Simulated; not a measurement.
Cubic ReO₃, treated with revPBE (PAW).

Settings: plane-wave cutoff 520 eV, 14×14×14 k mesh, Fermi–Dirac smearing 0.05 eV, no spin polarisation, scalar-relativistic PAW data made under PBE.

Results at a series of volumes:

```json
[
 {"V (Å³/atom)": "12.780", "E − E_lowest (meV/atom)": "39.95", "P (GPa)": "16.63"},
 {"V (Å³/atom)": "13.052", "E − E_lowest (meV/atom)": "17.07", "P (GPa)": "10.45"},
 {"V (Å³/atom)": "13.324", "E − E_lowest (meV/atom)": "4.10", "P (GPa)": "4.93"},
 {"V (Å³/atom)": "13.596", "E − E_lowest (meV/atom)": "0.00", "P (GPa)": "0.00"},
 {"V (Å³/atom)": "13.868", "E − E_lowest (meV/atom)": "3.82", "P (GPa)": "-4.41"},
 {"V (Å³/atom)": "14.140", "E − E_lowest (meV/atom)": "14.70", "P (GPa)": "-8.34"},
 {"V (Å³/atom)": "14.412", "E − E_lowest (meV/atom)": "31.88", "P (GPa)": "-11.84"}
]
```

Q: Estimate the bulk modulus from the pressures at 13.324 and 13.868 Å³/atom, and compare it with a fit to all energies.

A: B = −V dP/dV. Between V = 13.324 and 13.868 Å³/atom, dP/dV = (-4.41 − (4.93))/(13.868 − 13.324) = -17.2 GPa per Å³/atom; at the midpoint 13.596 Å³/atom this gives B ≈ 233 GPa. The third-order Birch–Murnaghan fit gives V0 = 13.596 Å³/atom, B0 = 233 GPa, B′ = 4.7, which lies within 1 % of that estimate.

Measured, for comparison: equilibrium volume per atom 13.18 Å³/atom (12 K, zero-point motion not removed; as tabulated in Božin et al. (2012), arXiv:1206.7116). Computed (rounded) less measured: equilibrium volume per atom +3.2 %.

Spin–orbit coupling is not included.

The computed numbers hold no vibrational or temperature effects.
